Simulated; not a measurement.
System: trigonal Te. Method: BLYP (PAW).

Settings: plane-wave cutoff 520 eV, 12×12×6 k mesh (along the axes of the cell as run), Fermi–Dirac smearing 0.01 eV, scalar-relativistic PAW data made under PBE.

The cell is scaled about its equilibrium volume:

Shape and atoms are relaxed at each volume.

```
V (Å³/atom)  P (GPa)  direct gap at Γ (eV)  smallest gap on the k mesh (eV)  c (Å)
-----------  -------  --------------------  -------------------------------  -----
44.605          0.12                 1.622                            0.719  5.927
45.535          0.06                 1.649                            0.757  5.919
46.464          0.01                 1.675                            0.790  5.915
47.393         -0.03                 1.702                            0.821  5.913
48.323         -0.05                 1.732                            0.856  5.906
```

The fundamental gap (0.79 eV at the equilibrium volume, with added k points) lies elsewhere than Γ–Γ.

Measured, for comparison: band gap 0.33 eV (temperature not stated, no zero-point or thermal correction, compiled measured gap; kind and temperature not stated; as tabulated in Kothakonda et al. (2022), arXiv:2208.02841).

Note: BLYP without a dispersion term pushes the Te chains far apart: the cell relaxed from a starting volume of about 34 Å³/atom, near that of real tellurium, to 46.5 Å³/atom, where the minimum is shallow. The gaps above belong to this strongly expanded cell, so the difference from the measured gap isn't that of BLYP at the real structure.

Spin–orbit coupling is not included; with these elements it can move the gap by several tenths of an eV or more.
